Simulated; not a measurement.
# NH₃ (triplet): from Hartree-Fock to the top rungs at distance H1–H2 along a hydrogen transfer = 1.196 Å, 6-31G, part 2 of 2

Gaussian basis; 6-31G, core rule «outside noble gas», up to 1 orbitals frozen.

**10. CCSDTQ on ROHF**

The input, in.yaml:

```yaml
crystal:
  periodic: [false, false, false]
  atoms:
    - {symbol: H, position_ang: [-2.124160, 0.059434, 0.000000]}
    - {symbol: H, position_ang: [-0.928160, 0.059434, 0.000000]}
    - {symbol: N, position_ang: [0.186840, 0.059434, 0.000000]}
    - {symbol: H, position_ang: [0.455922, -0.944792, 0.000000]}
basis:
  gaussian: {orbitals: 6-31G}
magnetization: {spin_polarized: false, initial_magnetization: 2}
correlation: {method: ccsdtq, electrons: outside_noble_gas}
```

Started as:

```bash
dft run in.yaml --threads 1 --pin off --events-out ev --progress --plain --max-ram 2393MiB
```

Log:

```text
Functional definition: HF
  name "HF"
  cite "Fock, Z. Phys. 61, 126 (1930) doi:10.1007/BF01340294"
  parent pbe
  exchange = exact_x
  correlation = 0
337 factors; integrals over basis functions are off by at most 2.3e-8 eV
mean field evaluation 1: about -1523.1958 eV, gradient 1.2e1 eV
mean field evaluation 2: about -1523.1954 eV, gradient 1.2e1 eV
mean field evaluation 4: about -1523.8702 eV, gradient 3.0e0 eV
mean field evaluation 8: about -1523.9501 eV, gradient 3.1e-4 eV
mean field evaluation 16: about -1523.9497 eV, gradient 2.2e-1 eV
mean field evaluation 32: about -1521.8340 eV, gradient 8.6e-2 eV
mean field -1523.95012365 eV, -56.0041340737 hartree, gradient 6.5e-6 eV, S^2 2.000000; 1 other end points of the search recorded, 0 dependent functions left out
determinant -1523.95012365 eV, -56.0041340737 hartree, with singles and doubles -1527.07569152 eV, -56.1189965744 hartree
determinant -1521.83389842 eV, -55.9263642307 hartree, with singles and doubles -1524.79337367 eV, -56.0351229403 hartree
1 core orbitals not correlated: weight in the atoms' cores, before any rotation towards them, 1.000 or more for the frozen orbitals, at most 0.000 for the correlated occupied ones
reference -1523.95012365 eV, -56.0041340737 hartree; 5, 3 occupied and 9, 11 virtual orbitals, 337 factors
second order -2.53399769 eV of doubles, -0.09301495 eV of singles
cycle   1  -2.91990613 eV  change   -2.9e-1 eV  update   5.1e-2
cycle   2  -3.13491243 eV  change   -2.2e-1 eV  update   2.6e-2
cycle   3  -3.16868888 eV  change   -3.4e-2 eV  update   1.5e-2
cycle   4  -3.16736724 eV  change    1.3e-3 eV  update   9.0e-3
cycle   5  -3.17396028 eV  change   -6.6e-3 eV  update   4.0e-3
cycle   6  -3.17461802 eV  change   -6.6e-4 eV  update   1.7e-3
cycle   7  -3.17421612 eV  change    4.0e-4 eV  update   7.2e-4
cycle   8  -3.17459814 eV  change   -3.8e-4 eV  update   3.4e-4
cycle   9  -3.17457826 eV  change    2.0e-5 eV  update   1.2e-4
cycle  10  -3.17450268 eV  change    7.6e-5 eV  update   5.9e-5
cycle  11  -3.17451819 eV  change   -1.6e-5 eV  update   2.7e-5
cycle  12  -3.17451594 eV  change    2.2e-6 eV  update   1.3e-5
cycle  13  -3.17452666 eV  change   -1.1e-5 eV  update   6.0e-6
cycle  14  -3.17453031 eV  change   -3.6e-6 eV  update   2.6e-6
cycle  15  -3.17452910 eV  change    1.2e-6 eV  update   1.3e-6
cycle  16  -3.17452871 eV  change    3.8e-7 eV  update   7.0e-7
Total energy: -1527.12465236 eV, -56.1207958521 hartree
```

It took 18 s on 1 thread of Intel Xeon Platinum 8259CL at 2.50GHz, shared host.

From the report: correlation -3.1745 eV; T1 0.034; largest double amplitude 0.05.

**11. CCSDTQ on UHF**

Changes to in.yaml since step 10:

```diff
@@ -9,3 +9,3 @@
   gaussian: {orbitals: 6-31G}
-magnetization: {spin_polarized: false, initial_magnetization: 2}
+magnetization: {spin_polarized: true, initial_magnetization: 2}
 correlation: {method: ccsdtq, electrons: outside_noble_gas}
```

The command is unchanged.

Log:

```text
Functional definition: HF
  name "HF"
  cite "Fock, Z. Phys. 61, 126 (1930) doi:10.1007/BF01340294"
  parent pbe
  exchange = exact_x
  correlation = 0
337 factors; integrals over basis functions are off by at most 2.3e-8 eV
mean field evaluation 1: about -1523.2482 eV, gradient 1.0e1 eV
mean field evaluation 2: about -1523.2485 eV, gradient 1.0e1 eV
mean field evaluation 4: about -1524.1213 eV, gradient 2.0e0 eV
mean field evaluation 8: about -1524.1891 eV, gradient 1.0e-2 eV
mean field evaluation 16: about -1524.1210 eV, gradient 2.0e0 eV
mean field evaluation 32: about -1519.4245 eV, gradient 8.5e0 eV
mean field -1524.18911296 eV, -56.0129167690 hartree, gradient 1.5e-6 eV, S^2 2.037051; 1 other end points of the search recorded, 0 dependent functions left out
determinant -1524.18911296 eV, -56.0129167690 hartree, with singles and doubles -1527.07742322 eV, -56.1190602132 hartree
determinant -1521.93574825 eV, -55.9301071430 hartree, with singles and doubles -1524.79477299 eV, -56.0351743642 hartree
1 core orbitals not correlated: weight in the atoms' cores, before any rotation towards them, 1.000 or more for the frozen orbitals, at most 0.000 for the correlated occupied ones
reference -1524.18911296 eV, -56.0129167690 hartree; 5, 3 occupied and 9, 11 virtual orbitals, 337 factors
second order -2.41466814 eV of doubles, -0.00000000 eV of singles
cycle   1  -2.69466654 eV  change   -2.8e-1 eV  update   4.7e-2
cycle   2  -2.89695895 eV  change   -2.0e-1 eV  update   2.3e-2
cycle   3  -2.93048246 eV  change   -3.4e-2 eV  update   1.1e-2
cycle   4  -2.93151664 eV  change   -1.0e-3 eV  update   5.3e-3
cycle   5  -2.93513898 eV  change   -3.6e-3 eV  update   2.8e-3
cycle   6  -2.93605597 eV  change   -9.2e-4 eV  update   1.6e-3
cycle   7  -2.93591035 eV  change    1.5e-4 eV  update   6.8e-4
cycle   8  -2.93611358 eV  change   -2.0e-4 eV  update   3.3e-4
cycle   9  -2.93609881 eV  change    1.5e-5 eV  update   1.3e-4
cycle  10  -2.93601393 eV  change    8.5e-5 eV  update   5.9e-5
cycle  11  -2.93602411 eV  change   -1.0e-5 eV  update   2.5e-5
cycle  12  -2.93602331 eV  change    8.0e-7 eV  update   1.0e-5
cycle  13  -2.93603106 eV  change   -7.8e-6 eV  update   4.7e-6
cycle  14  -2.93603428 eV  change   -3.2e-6 eV  update   2.3e-6
cycle  15  -2.93603381 eV  change    4.7e-7 eV  update   1.3e-6
cycle  16  -2.93603336 eV  change    4.5e-7 eV  update   7.8e-7
cycle  17  -2.93603292 eV  change    4.5e-7 eV  update   4.3e-7
Total energy: -1527.12514588 eV, -56.1208139885 hartree
```

Wall time 17 s (1 thread of Intel Xeon Platinum 8259CL at 2.50GHz, shared host).

From the report: ⟨S²⟩ of the determinant 2.037 (pure triplet: 2.00); correlation -2.9360 eV; T1 0.016; largest double amplitude 0.05.

**12. CASSCF and MRCISD+Q, 4 electrons in 4 orbitals**

Changes to in.yaml since step 11:

```diff
@@ -9,3 +9,3 @@
   gaussian: {orbitals: 6-31G}
-magnetization: {spin_polarized: true, initial_magnetization: 2}
-correlation: {method: ccsdtq, electrons: outside_noble_gas}
+magnetization: {spin_polarized: false, initial_magnetization: 2}
+correlation: {method: fic_mrcisd_q, electrons: outside_noble_gas, active_space: {window: {electrons: 4, orbitals: 4}}}
```

Launched as before.

Log:

```text
Functional definition: HF
  name "HF"
  cite "Fock, Z. Phys. 61, 126 (1930) doi:10.1007/BF01340294"
  parent pbe
  exchange = exact_x
  correlation = 0
228 factors; integrals over basis functions are off by at most 4.5e-4 eV
mean field evaluation 1: about -1523.1958 eV, gradient 1.2e1 eV
mean field evaluation 2: about -1523.1954 eV, gradient 1.2e1 eV
mean field evaluation 4: about -1523.8702 eV, gradient 3.0e0 eV
mean field evaluation 8: about -1523.9501 eV, gradient 3.1e-4 eV
mean field -1523.95011438 eV, -56.0041337331 hartree, gradient 6.5e-6 eV, S^2 2.000000; 0 other end points of the search recorded, 0 dependent functions left out
reference -1523.95011438 eV, -56.0041337331 hartree; 6, 4 occupied and 9, 11 virtual orbitals, 228 factors
state -1524.69847368 eV, -56.0316354298 hartree
contracted CI cycle   1: correlation 0.00000000 eV, 0.0000000000 hartree, residual 1.28e1 eV
contracted CI cycle   2: correlation -2.20827528 eV, -0.0811526196 hartree, residual 2.43e0 eV
contracted CI cycle   3: correlation -2.30579899 eV, -0.0847365501 hartree, residual 6.12e-1 eV
contracted CI cycle   4: correlation -2.31284220 eV, -0.0849953830 hartree, residual 1.72e-1 eV
contracted CI cycle   5: correlation -2.31355410 eV, -0.0850215450 hartree, residual 7.96e-2 eV
contracted CI cycle   6: correlation -2.31371210 eV, -0.0850273512 hartree, residual 3.75e-2 eV
contracted CI cycle   7: correlation -2.31374466 eV, -0.0850285478 hartree, residual 1.49e-2 eV
contracted CI cycle   8: correlation -2.31374897 eV, -0.0850287063 hartree, residual 4.95e-3 eV
contracted CI cycle   9: correlation -2.31374941 eV, -0.0850287226 hartree, residual 1.79e-3 eV
contracted CI cycle  10: correlation -2.31374948 eV, -0.0850287249 hartree, residual 6.28e-4 eV
state -1524.69847368 eV, -56.0316354298 hartree; corrected -1527.10085822 eV, -56.1199214335 hartree
state -1524.54500986 eV, -56.0259957387 hartree
contracted CI cycle   1: correlation 0.00000000 eV, 0.0000000000 hartree, residual 1.29e1 eV
contracted CI cycle   2: correlation -2.30185058 eV, -0.0845914487 hartree, residual 2.66e0 eV
contracted CI cycle   3: correlation -2.43485255 eV, -0.0894791809 hartree, residual 8.75e-1 eV
contracted CI cycle   4: correlation -2.45272991 eV, -0.0901361616 hartree, residual 3.53e-1 eV
contracted CI cycle   5: correlation -2.45651890 eV, -0.0902754044 hartree, residual 2.00e-1 eV
contracted CI cycle   6: correlation -2.45744569 eV, -0.0903094633 hartree, residual 7.60e-2 eV
contracted CI cycle   7: correlation -2.45755521 eV, -0.0903134881 hartree, residual 2.47e-2 eV
contracted CI cycle   8: correlation -2.45756558 eV, -0.0903138693 hartree, residual 8.78e-3 eV
contracted CI cycle   9: correlation -2.45756684 eV, -0.0903139156 hartree, residual 3.24e-3 eV
contracted CI cycle  10: correlation -2.45756704 eV, -0.0903139228 hartree, residual 1.22e-3 eV
state -1524.54500986 eV, -56.0259957387 hartree; corrected -1527.12695902 eV, -56.1208806200 hartree
state -1524.54500986 eV, -56.0259957387 hartree; corrected -1527.12695902 eV, -56.1208806200 hartree
the orbitals are reached from a further start. From the first start the search ends at -1524.69847003 eV, -56.0316352959 hartree
WARN: the results are in doubt because another end's mean lies 0.153 eV lower, and its corrected mean 0.026 eV higher
Total energy: -1527.12695902 eV, -56.1208806200 hartree
In doubt: another end's mean lies 0.153 eV lower, and its corrected mean 0.026 eV higher
```

It took 0.63 s on 1 thread of Intel Xeon Platinum 8259CL at 2.50GHz, shared host.

From the report: 18 determinants; active occupations 1.98, 1.00, 1.00, 0.02. The program marks this result as in doubt; its last lines say why.

**13. CASSCF and NEVPT2, 4 electrons in 4 orbitals**

Changes to in.yaml since step 12:

```diff
@@ -10,2 +10,2 @@
 magnetization: {spin_polarized: false, initial_magnetization: 2}
-correlation: {method: fic_mrcisd_q, electrons: outside_noble_gas, active_space: {window: {electrons: 4, orbitals: 4}}}
+correlation: {method: sc_nevpt2, electrons: outside_noble_gas, active_space: {window: {electrons: 4, orbitals: 4}}}
```

Launched as before.

Log:

```text
Functional definition: HF
  name "HF"
  cite "Fock, Z. Phys. 61, 126 (1930) doi:10.1007/BF01340294"
  parent pbe
  exchange = exact_x
  correlation = 0
228 factors; integrals over basis functions are off by at most 4.5e-4 eV
mean field evaluation 1: about -1523.1958 eV, gradient 1.2e1 eV
mean field evaluation 2: about -1523.1954 eV, gradient 1.2e1 eV
mean field evaluation 4: about -1523.8702 eV, gradient 3.0e0 eV
mean field evaluation 8: about -1523.9501 eV, gradient 3.1e-4 eV
mean field -1523.95011438 eV, -56.0041337331 hartree, gradient 6.5e-6 eV, S^2 2.000000; 0 other end points of the search recorded, 0 dependent functions left out
reference -1523.95011438 eV, -56.0041337331 hartree; 6, 4 occupied and 9, 11 virtual orbitals, 228 factors
state -1524.69847368 eV, -56.0316354298 hartree
state -1524.69847368 eV, -56.0316354298 hartree; corrected -1526.74153950 eV, -56.1067167139 hartree
state -1524.54500986 eV, -56.0259957387 hartree
state -1524.54500986 eV, -56.0259957387 hartree; corrected -1526.65882861 eV, -56.1036771449 hartree
state -1524.69847368 eV, -56.0316354298 hartree; corrected -1526.74153950 eV, -56.1067167139 hartree
Total energy: -1526.74153950 eV, -56.1067167139 hartree
```

Wall time 0.27 s (1 thread of Intel Xeon Platinum 8259CL at 2.50GHz, shared host).

From the report: 18 determinants; active occupations 1.97, 1.00, 1.00, 0.03.

**14. CASSCF and MRCISD+Q, 8 electrons in 7 orbitals**

Changes to in.yaml since step 13:

```diff
@@ -10,2 +10,2 @@
 magnetization: {spin_polarized: false, initial_magnetization: 2}
-correlation: {method: sc_nevpt2, electrons: outside_noble_gas, active_space: {window: {electrons: 4, orbitals: 4}}}
+correlation: {method: fic_mrcisd_q, electrons: outside_noble_gas, active_space: {window: {electrons: 8, orbitals: 7}, shells: [{species: H, l: s, shell: 1}, {species: "N", l: s, shell: 2}, {species: "N", l: p, shell: 2}]}}
```

The command is unchanged.

Log:

```text
Functional definition: HF
  name "HF"
  cite "Fock, Z. Phys. 61, 126 (1930) doi:10.1007/BF01340294"
  parent pbe
  exchange = exact_x
  correlation = 0
337 factors; integrals over basis functions are off by at most 2.3e-8 eV
mean field evaluation 1: about -1523.1958 eV, gradient 1.2e1 eV
mean field evaluation 2: about -1523.1954 eV, gradient 1.2e1 eV
mean field evaluation 4: about -1523.8702 eV, gradient 3.0e0 eV
mean field evaluation 8: about -1523.9501 eV, gradient 3.1e-4 eV
mean field -1523.95012365 eV, -56.0041340737 hartree, gradient 6.5e-6 eV, S^2 2.000000; 0 other end points of the search recorded, 0 dependent functions left out
reference -1523.95012365 eV, -56.0041340737 hartree; 6, 4 occupied and 9, 11 virtual orbitals, 337 factors
state -1525.57240195 eV, -56.0637517014 hartree
contracted CI cycle   1: correlation 0.00000000 eV, 0.0000000000 hartree, residual 1.04e1 eV
contracted CI cycle   2: correlation -1.43694009 eV, -0.0528065743 hartree, residual 2.21e0 eV
contracted CI cycle   3: correlation -1.50249428 eV, -0.0552156465 hartree, residual 4.79e-1 eV
contracted CI cycle   4: correlation -1.50575983 eV, -0.0553356532 hartree, residual 1.19e-1 eV
contracted CI cycle   5: correlation -1.50595592 eV, -0.0553428592 hartree, residual 2.75e-2 eV
contracted CI cycle   6: correlation -1.50596715 eV, -0.0553432719 hartree, residual 6.14e-3 eV
contracted CI cycle   7: correlation -1.50596768 eV, -0.0553432913 hartree, residual 1.35e-3 eV
state -1525.57240195 eV, -56.0637517014 hartree; corrected -1527.11283615 eV, -56.1203616144 hartree
Total energy: -1527.11283615 eV, -56.1203616144 hartree
Checks for a lower state left out: starts, orbital_swaps
```

It took 1.4 s on 1 thread of Intel Xeon Platinum 8259CL at 2.50GHz, shared host.

From the report: 600 determinants; active occupations 2.00, 1.97, 1.97, 1.00, 1.00, 0.04, 0.03.

**15. CASSCF and NEVPT2, 8 electrons in 7 orbitals**

The input, in.yaml:

```yaml
crystal:
  periodic: [false, false, false]
  atoms:
    - {symbol: H, position_ang: [-2.124160, 0.059434, 0.000000]}
    - {symbol: H, position_ang: [-0.928160, 0.059434, 0.000000]}
    - {symbol: N, position_ang: [0.186840, 0.059434, 0.000000]}
    - {symbol: H, position_ang: [0.455922, -0.944792, 0.000000]}
basis:
  gaussian: {orbitals: 6-31G}
magnetization: {spin_polarized: false, initial_magnetization: 2}
correlation: {method: sc_nevpt2, electrons: outside_noble_gas, active_space: {window: {electrons: 8, orbitals: 7}, shells: [{species: H, l: s, shell: 1}, {species: "N", l: s, shell: 2}, {species: "N", l: p, shell: 2}]}}
```

Launched as before.

Log:

```text
Functional definition: HF
  name "HF"
  cite "Fock, Z. Phys. 61, 126 (1930) doi:10.1007/BF01340294"
  parent pbe
  exchange = exact_x
  correlation = 0
337 factors; integrals over basis functions are off by at most 2.3e-8 eV
mean field evaluation 1: about -1523.1958 eV, gradient 1.2e1 eV
mean field evaluation 2: about -1523.1954 eV, gradient 1.2e1 eV
mean field evaluation 4: about -1523.8702 eV, gradient 3.0e0 eV
mean field evaluation 8: about -1523.9501 eV, gradient 3.1e-4 eV
mean field -1523.95012365 eV, -56.0041340737 hartree, gradient 6.5e-6 eV, S^2 2.000000; 0 other end points of the search recorded, 0 dependent functions left out
reference -1523.95012365 eV, -56.0041340737 hartree; 6, 4 occupied and 9, 11 virtual orbitals, 337 factors
state -1525.57240195 eV, -56.0637517014 hartree
state -1525.57240195 eV, -56.0637517014 hartree; corrected -1526.82129721 eV, -56.1096477559 hartree
Total energy: -1526.82129721 eV, -56.1096477559 hartree
Checks for a lower state left out: starts, orbital_swaps
```

Wall time 0.84 s (1 thread of Intel Xeon Platinum 8259CL at 2.50GHz, shared host).

From the report: 600 determinants; active occupations 2.00, 1.97, 1.97, 1.00, 1.00, 0.04, 0.03.

**16. Natural occupations**

Natural occupations of the CASSCF valence state about the gap (report; correlated orbitals 1 to 7): 1.996, 1.973, 1.965, 1.002, 1.000, 0.036, 0.028. The count of effectively unpaired electrons, Σ n²(2 − n)², is 2.02; a single determinant of this spin has 2.

**17. Misses and costs**

The yardstick is UCCSDTQ, where the cluster series has nearly closed. Rows without a time come out of other runs: HF, MP2 and CCSD of CCSD(T), CCSDT of CCSDT(Q), CASSCF and MRCISD of the multireference runs. The times of RCCSD(T), UCCSD(T) include forces.

Differences are taken before rounding.

| method | energy from the lowest RHF (meV) | from UCCSDTQ (meV) | time |
| --- | --- | --- | --- |
| RHF | 0.0 | +3175.0 |  |
| UHF | -239.0 | +2936.0 |  |
| RMP2 | -2627.0 | +548.0 |  |
| UMP2 | -2653.6 | +521.4 |  |
| CISD | -3012.1 | +162.9 | 0.39 s |
| RCCSD | -3125.6 | +49.5 |  |
| UCCSD | -3127.6 | +47.5 |  |
| RCCSD(T) | -3160.9 | +14.1 | 0.63 s |
| UCCSD(T) | -3161.9 | +13.2 | 0.54 s |
| BCCD(T) | -3160.8 | +14.3 | 0.51 s |
| RCCSDT | -3168.1 | +6.9 |  |
| UCCSDT | -3168.8 | +6.2 |  |
| CISDTQ | -3172.0 | +3.0 | 1.2 s |
| RCCSDT(Q) | -3174.4 | +0.6 | 2.1 s |
| UCCSDT(Q) | -3174.8 | +0.2 | 2 s |
| RCCSDTQ | -3174.5 | +0.5 | 18 s |
| UCCSDTQ | -3175.0 | 0 | 17 s |
| CASSCF pair | -748.4 | +2426.7 |  |
| NEVPT2 pair | -2791.4 | +383.6 | 0.27 s |
| CASSCF valence | -1622.3 | +1552.7 |  |
| NEVPT2 valence | -2871.2 | +303.8 | 0.84 s |
| MRCISD valence | -3128.3 | +46.8 |  |
| MRCISD+Q valence | -3162.7 | +12.3 | 1.4 s |

Among the levels timed on like hardware and quicker than the yardstick, those that no quicker one beats, quickest first: NEVPT2 pair (0.27 s, +383.6 meV); CISD (0.39 s, +162.9 meV); BCCD(T) (0.51 s, +14.3 meV); UCCSD(T) (0.54 s, +13.2 meV); CISDTQ (1.2 s, +3.0 meV); UCCSDT(Q) (2 s, +0.2 meV). Runs this short are mostly start-up, so their order is noise.

Not comparable, so not listed: CASSCF and MRCISD+Q, 4 electrons in 4 orbitals (they don't share determinant, frozen orbitals or solution with the rows shown, or repeat one).

**18. Results**

What follows sums up all 2 parts.

| quantity | value |
| --- | --- |
| UCCSDTQ below the RHF energy | -3.1750 eV |
| RMP2 from UCCSDTQ | +548.0 meV |
| UMP2 from UCCSDTQ | +521.4 meV |
| RCCSD from UCCSDTQ | +49.5 meV |
| RCCSD(T) from UCCSDTQ | +14.1 meV |
| UCCSD(T) from UCCSDTQ | +13.2 meV |
| RCCSDT(Q) from UCCSDTQ | +0.6 meV |
| UCCSDT(Q) from UCCSDTQ | +0.2 meV |
| NEVPT2 pair from UCCSDTQ | +383.6 meV |
| NEVPT2 valence from UCCSDTQ | +303.8 meV |
| MRCISD+Q valence from UCCSDTQ | +12.3 meV |
| levels within 1 kcal/mol (43 meV) | RCCSD(T), UCCSD(T), BCCD(T), RCCSDT, UCCSDT, CISDTQ, RCCSDT(Q), UCCSDT(Q), RCCSDTQ, MRCISD+Q valence |
| T1 diagnostic | 0.033 |
| effectively unpaired electrons | 2.02 |

RCCSD(T) lands +14.1 meV from the yardstick (0.4 % of the correlation energy). One determinant dominates. Of the multireference levels listed MRCISD+Q valence comes nearest in total energy (+12.3 meV), which doesn't show that its space is the better one. These misses are within one basis, not against nature; the frozen cores of restricted and unrestricted runs differ, which can shift their rows.
